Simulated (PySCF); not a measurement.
**CO2 (carbon dioxide) at PBE0/cc-pVTZ**

What is the vertical ionisation energy of CO2 (carbon dioxide) at PBE0/cc-pVTZ? Input form: a Python script.

The calculation is run with PySCF 2.14.0.

1 further run of the same task is left out (set aside as unsound or not needed).

**The experiment to reproduce.**

From NIST CCCBDB, for the gas: vertical ionisation energy 13.78 eV.

The runs below are set against these values where they give the same quantity.

## Step 1: The molecule

The species is CO2 (3 atoms), meant as a singlet with charge 0. As SMILES, `O=C=O`. The shape is that of a PBE0-D4/def2-TZVP optimisation.

Bond lengths: O1–C2 1.157 Å, C2–O3 1.157 Å. Angles: O1–C2–O3 180.0°.

## Step 2: The energy at PBE0/cc-pVTZ

Contents of run.py:

```python
from pyscf import gto, dft

mol = gto.M(
    atom='''
O      0.702260    -2.063392     0.166731
C      0.000227     0.000094     0.000132
O     -0.702506     2.063297    -0.166844
''',
    unit='bohr',
    max_memory=1860,
    basis='cc-pvtz',
    verbose=3,
    spin=0,
    charge=0,
)

mf = dft.RKS(mol)
mf.xc = 'pbe0'
mf.grids.level = 5
mf.conv_tol = 1e-10
mf.kernel()
if not mf.converged:
    mf = mf.newton().run(mf.mo_coeff, mf.mo_occ)

etot = mf.e_tot
print(f'total energy: {etot:.8f} hartree')
```

Launch:

```bash
$ OMP_NUM_THREADS=1 python run.py
```

Log:

```text
converged SCF energy = -188.457105734804
total energy: -188.45710573 hartree
```

It took 8.4 s on 1 thread of Arm Neoverse V1, shared host; peak memory 0.42 GiB.

## Step 3: The doublet cation, same level

Contents of input.py:

```python
from pyscf import gto, dft

system = gto.M(
    atom=[
    ('O', (0.371620, -1.091900, 0.088230)),
    ('C', (0.000120, 0.000050, 0.000070)),
    ('O', (-0.371750, 1.091850, -0.088290)),
],
    max_memory=1860,
    basis='cc-pvtz',
    charge=1,
    verbose=4,
    spin=1,
)

ks = dft.UKS(system, xc='pbe0')
ks.grids.level = 5
ks.conv_tol = 1e-10
ks.kernel()
if not ks.converged:
    ks = ks.newton().run(ks.mo_coeff, ks.mo_occ)

e_tot = ks.e_tot
print(f'total energy: {e_tot:.8f} hartree')
```

Launch:

```bash
$ OMP_NUM_THREADS=1 python input.py
```

Log:

```text
PySCF version 2.14.0

[INPUT] num. atoms = 3
[INPUT] num. electrons = 21
[INPUT] charge = 1
[INPUT] spin (= nelec alpha-beta = 2S) = 1
[INPUT] symmetry False subgroup None
[INPUT] Mole.unit = angstrom
[INPUT] Symbol           X                Y                Z      unit          X                Y                Z       unit  Magmom
[INPUT]  1 O      0.371620000000  -1.091900000000   0.088230000000 AA    0.702260022411  -2.063391955413   0.166730535970 Bohr   0.0
[INPUT]  2 C      0.000120000000   0.000050000000   0.000070000000 AA    0.000226767135   0.000094486306   0.000132280829 Bohr   0.0
[INPUT]  3 O     -0.371750000000   1.091850000000  -0.088290000000 AA   -0.702505686807   2.063297469106  -0.166843919538 Bohr   0.0

nuclear repulsion = 58.5547118769778
number of shells = 27
number of NR pGTOs = 126
number of NR cGTOs = 90
basis = cc-pvtz
ecp = {}

******** <class 'pyscf.dft.uks.UKS'> ********
method = UKS
initial guess = minao
damping factor = 0
level_shift factor = 0
DIIS = <class 'pyscf.scf.diis.CDIIS'>
diis_start_cycle = 1
diis_space = 8
diis_damp = 0
SCF conv_tol = 1e-10
SCF conv_tol_grad = None
SCF max_cycles = 50
direct_scf = True
direct_scf_tol = 1e-13
number electrons alpha = 11  beta = 10
XC library pyscf.dft.libxc version 7.0.0
    S. Lehtola, C. Steigemann, M. J.T. Oliveira, and M. A.L. Marques.,  SoftwareX 7, 1–5 (2018)
XC functionals = pbe0
radial grids:
    Treutler-Ahlrichs [JCP 102, 346 (1995); DOI:10.1063/1.469408] (M4) radial grids

becke partition: Becke, JCP 88, 2547 (1988); DOI:10.1063/1.454033
pruning grids: <function nwchem_prune>
grids dens level: 5
symmetrized grids: False
atomic radii adjust function: <function treutler_atomic_radii_adjust>
small_rho_cutoff = 0
Set gradient conv threshold to 1e-05
tot grids = 128936
init E= -188.973657687575
[... the frontier-level lines of each cycle are left out ...]



cycle= 1 E= -187.862467865804  delta_E= 1.11  |g|= 0.431  |ddm|= 1.21
cycle= 2 E= -187.786865045085  delta_E= 0.0756  |g|= 0.689  |ddm|= 0.492
cycle= 3 E= -187.950758299866  delta_E= -0.164  |g|= 0.0691  |ddm|= 0.255
cycle= 4 E= -187.952538660192  delta_E= -0.00178  |g|= 0.0172  |ddm|= 0.033
cycle= 5 E= -187.952847984192  delta_E= -0.000309  |g|= 0.00496  |ddm|= 0.0154
cycle= 6 E= -187.952898715457  delta_E= -5.07e-05  |g|= 0.000976  |ddm|= 0.00857
cycle= 7 E= -187.952899768574  delta_E= -1.05e-06  |g|= 0.00101  |ddm|= 0.00142
cycle= 8 E= -187.952900108773  delta_E= -3.4e-07  |g|= 0.000518  |ddm|= 0.000577
cycle= 9 E= -187.952900245684  delta_E= -1.37e-07  |g|= 4.45e-05  |ddm|= 0.000298
cycle= 10 E= -187.952900248868  delta_E= -3.18e-09  |g|= 6.09e-06  |ddm|= 6.75e-05
cycle= 11 E= -187.95290024891  delta_E= -4.2e-11  |g|= 1.28e-06  |ddm|= 7.6e-06
Extra cycle  E= -187.952900248909  delta_E= 1.05e-12  |g|= 1.77e-06  |ddm|= 1.19e-06
converged SCF energy = -187.952900248909  <S^2> = 0.78500195  2S+1 = 2.0347009
total energy: -187.95290025 hartree
```

It took 16 s on 1 thread of Arm Neoverse V1, shared host; peak memory 0.44 GiB.

## Step 4: Outcome

Level: PBE0/cc-pVTZ.

| quantity | value |
| --- | --- |
| singlet CO2: total energy | -188.45711 Eh |
| singlet CO2: dipole moment | 0.00 D |
| singlet CO2: HOMO energy | -10.62 eV |
| singlet CO2: LUMO energy | 1.17 eV |
| singlet CO2: HOMO–LUMO gap | 11.79 eV |
| doublet cation: total energy | -187.95290 Eh |
| doublet cation: HOMO energy (highest over α and β) | -20.47 eV |
| doublet cation: LUMO energy (lowest over α and β) | -16.79 eV |
| doublet cation: ⟨S²⟩ | 0.785 |
| vertical ionisation energy (to the doublet cation) | 13.720 eV |

**Reading.** The vertical ionisation energy comes to 13.72 eV (316 kcal/mol). The negative HOMO energy of the first species, 10.62 eV, lies 3.10 eV below that difference. The measured vertical value is 13.78 eV (NIST CCCBDB): this level is 0.06 eV (0.4 %) too low. Mulliken charges (singlet CO2) run from -0.18 on O1 to +0.36 on C2; they depend strongly on the basis.
